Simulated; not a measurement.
Task: Ag (fcc (Cu type), Fm-3m) is relaxed with PBEsol in a plane-wave PAW code. What lattice parameters of the conventional cell result?

Result: a = 4.053 Å.

Measured, for comparison: a (Å) 4.062 [static lattice; 0 K; as given in Daniel Mejia-Rodriguez, S. B. Trickey, Physical review. B. (2018), arXiv:1807.09216] against 4.053. The calculation is for a static lattice.

The PBEsol relaxation kept the symmetry of its start. The run is not spin-polarised.

Potentials: the later of the program's two PAW sets.
